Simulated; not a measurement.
# AlH3O (singlet): one geometry, many settings at distance Al1–O2 = 1.304 Å, part 2 of 2

Gaussian basis; the settings change from run to run. Earlier steps stand in the parts before.

## Step 7: CCSDTQ on RHF/STO-3G

in.yaml reads:

```yaml
crystal:
  periodic: [false, false, false]
  atoms:
    - {symbol: Al, position_ang: [0.000000, 0.000000, 0.469456]}
    - {symbol: O, position_ang: [0.000000, 0.000000, -0.834544]}
    - {symbol: H, position_ang: [0.000000, 1.386849, 1.229467]}
    - {symbol: H, position_ang: [0.000000, -1.386849, 1.229467]}
    - {symbol: H, position_ang: [0.000000, 0.000000, -1.778769]}
basis:
  gaussian: {orbitals: STO-3G, fitting: {mean_field: def2-universal-jkfit}}
magnetization: {spin_polarized: false}
correlation: {method: ccsdtq, electrons: outside_noble_gas}
accuracy: high
output: {forces: true}
```

On the command line:

```
dft run in.yaml --threads 1 --pin off --events-out ev --progress --plain --max-ram 2393MiB
```

What it wrote:

```text
Functional definition: HF
  name "HF"
  cite "Fock, Z. Phys. 61, 126 (1930) doi:10.1007/BF01340294"
  parent pbe
  exchange = exact_x
  correlation = 0
259 factors; integrals over basis functions are off by at most 7.0e-3 eV
mean field evaluation 1: about -8555.8864 eV, gradient 1.8e1 eV
mean field evaluation 2: about -8556.8964 eV, gradient 4.1e0 eV
mean field evaluation 4: about -8556.9570 eV, gradient 8.0e-2 eV
mean field evaluation 8: about -8556.8966 eV, gradient 4.1e0 eV
mean field -8556.95701051 eV, -314.4623700226 hartree, gradient 9.9e-9 eV, S^2 0.000000; 0 other end points of the search recorded, 0 dependent functions left out
6 core orbitals not correlated: weight in the atoms' cores, before any rotation towards them, 0.998 or more for the frozen orbitals, at most 0.001 for the correlated occupied ones
reference -8556.95701051 eV, -314.4623700226 hartree; 6, 6 occupied and 5, 5 virtual orbitals, 259 factors
second order -1.69414022 eV of doubles, -0.00000000 eV of singles
cycle   1  -1.99920707 eV  change   -3.1e-1 eV  update   6.3e-2
cycle   2  -2.20628187 eV  change   -2.1e-1 eV  update   2.5e-2
cycle   3  -2.26185550 eV  change   -5.6e-2 eV  update   1.3e-2
cycle   4  -2.26875085 eV  change   -6.9e-3 eV  update   3.2e-3
cycle   5  -2.26729682 eV  change    1.5e-3 eV  update   2.0e-3
cycle   6  -2.26717046 eV  change    1.3e-4 eV  update   4.6e-4
cycle   7  -2.26730526 eV  change   -1.3e-4 eV  update   2.1e-4
cycle   8  -2.26726243 eV  change    4.3e-5 eV  update   5.6e-5
cycle   9  -2.26724270 eV  change    2.0e-5 eV  update   1.8e-5
cycle  10  -2.26725302 eV  change   -1.0e-5 eV  update   7.1e-6
cycle  11  -2.26725432 eV  change   -1.3e-6 eV  update   2.3e-6
cycle  12  -2.26725466 eV  change   -3.4e-7 eV  update   1.1e-6
cycle  13  -2.26725451 eV  change    1.6e-7 eV  update   2.5e-7
cycle  14  -2.26725455 eV  change   -4.1e-8 eV  update   8.4e-8
cycle  15  -2.26725456 eV  change   -1.7e-8 eV  update   4.5e-8
cycle  16  -2.26725456 eV  change   8.3e-11 eV  update   1.7e-8
cycle  17  -2.26725453 eV  change    3.6e-8 eV  update   1.3e-8
cycle  18  -2.26725453 eV  change    3.2e-9 eV  update   5.7e-9
cycle  19  -2.26725453 eV  change   5.1e-10 eV  update   3.1e-9
cycle  20  -2.26725453 eV  change  -3.8e-10 eV  update  8.3e-10
the calculation of the forces begins
Total energy: -8559.22426504 eV, -314.5456900896 hartree
Atom 0 at     0.000000     0.000000     0.469456 Å, force    -0.000000    -0.000000    31.055224 eV/Å
Atom 1 at     0.000000     0.000000    -0.834544 Å, force     0.000000    -0.000000   -27.412800 eV/Å
Atom 2 at     0.000000     1.386849     1.229467 Å, force     0.000000    -1.412314    -0.600311 eV/Å
Atom 3 at     0.000000    -1.386849     1.229467 Å, force    -0.000000     1.412314    -0.600311 eV/Å
Atom 4 at     0.000000     0.000000    -1.778769 Å, force    -0.000000    -0.000000    -2.441803 eV/Å
Dipole moment:    -0.000000     0.000000    -0.443644 e Å
```

Run time: 3.7 s. Hardware: 1 thread of Arm Neoverse V2, shared host.

From the report: correlation -2.2673 eV; T1 0.012; largest double amplitude 0.08.

## Step 8: CCSD on RHF/def2-SVPD

Changes to in.yaml since step 7:

```diff
@@ -9,6 +9,5 @@
 basis:
-  gaussian: {orbitals: STO-3G, fitting: {mean_field: def2-universal-jkfit}}
+  gaussian: {orbitals: def2-SVPD, fitting: {mean_field: def2-universal-jkfit}}
 magnetization: {spin_polarized: false}
-correlation: {method: ccsdtq, electrons: outside_noble_gas}
-accuracy: high
+correlation: {method: ccsd, electrons: all}
 output: {forces: true}
```

Same command.

What it wrote:

```text
Functional definition: HF
  name "HF"
  cite "Fock, Z. Phys. 61, 126 (1930) doi:10.1007/BF01340294"
  parent pbe
  exchange = exact_x
  correlation = 0
259 factors; integrals over basis functions are off by at most 4.0e-1 eV
mean field evaluation 1: about -8657.6505 eV, gradient 4.2e1 eV
mean field evaluation 2: about -8659.6144 eV, gradient 2.5e1 eV
mean field evaluation 4: about -8660.6915 eV, gradient 2.2e-1 eV
mean field evaluation 8: about -8660.6920 eV, gradient 1.3e-6 eV
mean field -8660.69201789 eV, -318.2745612297 hartree, gradient 1.3e-6 eV, S^2 0.000000; 0 other end points of the search recorded, 0 dependent functions left out
reference -8660.69201789 eV, -318.2745612297 hartree; 12, 12 occupied and 59, 59 virtual orbitals, 259 factors
second order -7.57624878 eV of doubles, -0.00000000 eV of singles
cycle   1  -7.90918443 eV  change   -3.3e-1 eV  update   6.5e-2
cycle   2  -8.12327111 eV  change   -2.1e-1 eV  update   1.9e-2
cycle   3  -8.17111065 eV  change   -4.8e-2 eV  update   8.9e-3
cycle   4  -8.16715943 eV  change    4.0e-3 eV  update   2.0e-3
cycle   5  -8.16733370 eV  change   -1.7e-4 eV  update   6.5e-4
cycle   6  -8.16750159 eV  change   -1.7e-4 eV  update   1.9e-4
cycle   7  -8.16741459 eV  change    8.7e-5 eV  update   5.7e-5
cycle   8  -8.16740611 eV  change    8.5e-6 eV  update   1.5e-5
cycle   9  -8.16740963 eV  change   -3.5e-6 eV  update   4.8e-6
the calculation of the forces begins
Total energy: -8668.85942753 eV, -318.5747079977 hartree
Atom 0 at     0.000000     0.000000     0.469456 Å, force     0.000000     0.000000    33.157506 eV/Å
Atom 1 at     0.000000     0.000000    -0.834544 Å, force     0.000000    -0.000000   -33.543433 eV/Å
Atom 2 at     0.000000     1.386849     1.229467 Å, force     0.000000     0.012060     0.267551 eV/Å
Atom 3 at     0.000000    -1.386849     1.229467 Å, force     0.000000    -0.012060     0.267551 eV/Å
Atom 4 at     0.000000     0.000000    -1.778769 Å, force    -0.000000    -0.000000    -0.149174 eV/Å
Dipole moment:    -0.000000     0.000000    -0.554396 e Å
```

It took 3.3 s on 1 thread of Arm Neoverse V2, shared host.

From the report: correlation -8.1674 eV; T1 0.008; largest double amplitude 0.03.

## Step 9: HF/cc-pVDZ

Changes to in.yaml since step 8:

```diff
@@ -9,5 +9,6 @@
 basis:
-  gaussian: {orbitals: def2-SVPD, fitting: {mean_field: def2-universal-jkfit}}
-magnetization: {spin_polarized: false}
-correlation: {method: ccsd, electrons: all}
-output: {forces: true}
+  gaussian: {orbitals: cc-pVDZ}
+magnetization: {spin_polarized: true, initial_magnetization: 0}
+hamiltonian: {xc: hf}
+accuracy: high
+output: {orbitals: {seedname: orbitals}}
```

Launched as before.

What it wrote:

```text
Functional definition: HF
  name "HF"
  cite "Fock, Z. Phys. 61, 126 (1930) doi:10.1007/BF01340294"
  parent pbe
  exchange = exact_x
  correlation = 0
985 factors; integrals over basis functions are off by at most 3.5e-9 eV
mean field evaluation 1: about -8661.1713 eV, gradient 2.8e1 eV
mean field evaluation 2: about -8661.1872 eV, gradient 2.8e1 eV
mean field evaluation 4: about -8663.9590 eV, gradient 1.2e0 eV
mean field evaluation 8: about -8663.9708 eV, gradient 2.4e-4 eV
mean field -8663.97079403 eV, -318.3950540302 hartree, gradient 1.4e-8 eV, S^2 0.000000; 0 other end points of the search recorded, 0 dependent functions left out
reference -8663.97079403 eV, -318.3950540302 hartree; 12, 12 occupied and 35, 35 virtual orbitals, 985 factors
Total energy: -8663.97079403 eV, -318.3950540302 hartree
```

It took 0.48 s on 1 thread of Arm Neoverse V2, shared host.

From the report: ⟨S²⟩ of the determinant 0.000 (pure singlet: 0.00).

## Step 10: CCSD(T) on RHF/STO-3G

Changes to in.yaml since step 9:

```diff
@@ -9,6 +9,5 @@
 basis:
-  gaussian: {orbitals: cc-pVDZ}
-magnetization: {spin_polarized: true, initial_magnetization: 0}
-hamiltonian: {xc: hf}
+  gaussian: {orbitals: STO-3G}
+magnetization: {spin_polarized: false}
+correlation: {method: ccsd_t, electrons: all}
 accuracy: high
-output: {orbitals: {seedname: orbitals}}
```

Launched as before.

What it wrote:

```text
Functional definition: HF
  name "HF"
  cite "Fock, Z. Phys. 61, 126 (1930) doi:10.1007/BF01340294"
  parent pbe
  exchange = exact_x
  correlation = 0
295 factors; integrals over basis functions are off by at most 3.8e-8 eV
mean field evaluation 1: about -8555.8523 eV, gradient 1.8e1 eV
mean field evaluation 2: about -8555.8769 eV, gradient 1.8e1 eV
mean field evaluation 4: about -8556.9450 eV, gradient 9.3e-1 eV
mean field evaluation 8: about -8556.9485 eV, gradient 7.6e-7 eV
mean field evaluation 16: about -8556.9218 eV, gradient 1.9e-2 eV
mean field -8556.94847168 eV, -314.4620562263 hartree, gradient 4.4e-8 eV, S^2 0.000000; 0 other end points of the search recorded, 0 dependent functions left out
reference -8556.94847168 eV, -314.4620562263 hartree; 12, 12 occupied and 5, 5 virtual orbitals, 295 factors
second order -1.87722430 eV of doubles, -0.00000000 eV of singles
cycle   1  -2.17164689 eV  change   -2.9e-1 eV  update   5.8e-2
cycle   2  -2.35155464 eV  change   -1.8e-1 eV  update   2.0e-2
cycle   3  -2.37915840 eV  change   -2.8e-2 eV  update   6.2e-3
cycle   4  -2.37779815 eV  change    1.4e-3 eV  update   1.5e-3
cycle   5  -2.37791015 eV  change   -1.1e-4 eV  update   3.2e-4
cycle   6  -2.37791273 eV  change   -2.6e-6 eV  update   7.4e-5
cycle   7  -2.37788085 eV  change    3.2e-5 eV  update   1.7e-5
cycle   8  -2.37788756 eV  change   -6.7e-6 eV  update   5.1e-6
cycle   9  -2.37788774 eV  change   -1.8e-7 eV  update   1.4e-6
cycle  10  -2.37788779 eV  change   -4.8e-8 eV  update   3.1e-7
cycle  11  -2.37788773 eV  change    5.9e-8 eV  update   6.8e-8
cycle  12  -2.37788772 eV  change    7.4e-9 eV  update   1.6e-8
cycle  13  -2.37788742 eV  change    3.0e-7 eV  update   6.0e-8
cycle  14  -2.37788731 eV  change    1.1e-7 eV  update   2.2e-8
cycle  15  -2.37788730 eV  change    1.4e-8 eV  update   3.4e-9
cycle  16  -2.37788730 eV  change  -2.9e-10 eV  update   1.0e-9
perturbative correction -0.06363971 eV, -0.0023387161 hartree
Total energy: -8559.38999869 eV, -314.5517806889 hartree
```

Wall time 0.18 s (1 thread of Arm Neoverse V2, shared host).

From the report: correlation -2.4415 eV; T1 0.009; largest double amplitude 0.08.

## Step 11: The runs in one table

Where basis and cores are those of an earlier RCCSDT(Q)/cc-pVDZ run (-8671.5462 eV), and the state is the same kind, the miss against it is given.

| level | correlated | functions | energy (eV) | from RCCSDT(Q) (meV) | time |
| --- | --- | --- | --- | --- | --- |
| NEVPT2(2,2)/def2-SVP | outside noble gas | 47 | -8667.3439 |  | 0.75 s |
| CCSD on UHF/def2-SVP | all | 47 | -8668.2393 |  | 0.84 s |
| MP2 on RHF/6-31G* | all | 40 | -8670.0609 |  | 0.3 s |
| CCSD/def2-SVP (on B3LYP orbitals) | outside noble gas | 47 | -8667.8444 |  | 1.8 s |
| CASCI(10,6)/6-31G (lowest root of an average) |  | 28 | -8662.1674 |  | 0.39 s |
| CCSDTQ on RHF/STO-3G | outside noble gas | 17 | -8559.2243 |  | 3.7 s |
| CCSD on RHF/def2-SVPD | all | 71 | -8668.8594 |  | 3.3 s |
| HF/cc-pVDZ |  | 47 | -8663.9708 | 7575.4 | 0.48 s |
| CCSD(T) on RHF/STO-3G | all | 17 | -8559.3900 |  | 0.18 s |

## Step 12: What came out

This closing draws on all 2 parts.

| quantity | value |
| --- | --- |
| runs | 9 |
| quickest | CCSD(T) on RHF/STO-3G, 0.18 s |
| slowest | CCSDTQ on RHF/STO-3G, 3.7 s |

**Reading.** Total energies in different bases, with other cores or another treatment of relativity can't be set against each other. CCSDTQ on RHF/STO-3G took 21 times as long as CCSD(T) on RHF/STO-3G; the jobs differ in more than the method. Hartree-Fock, CASSCF and CASCI lack dynamic correlation by design.
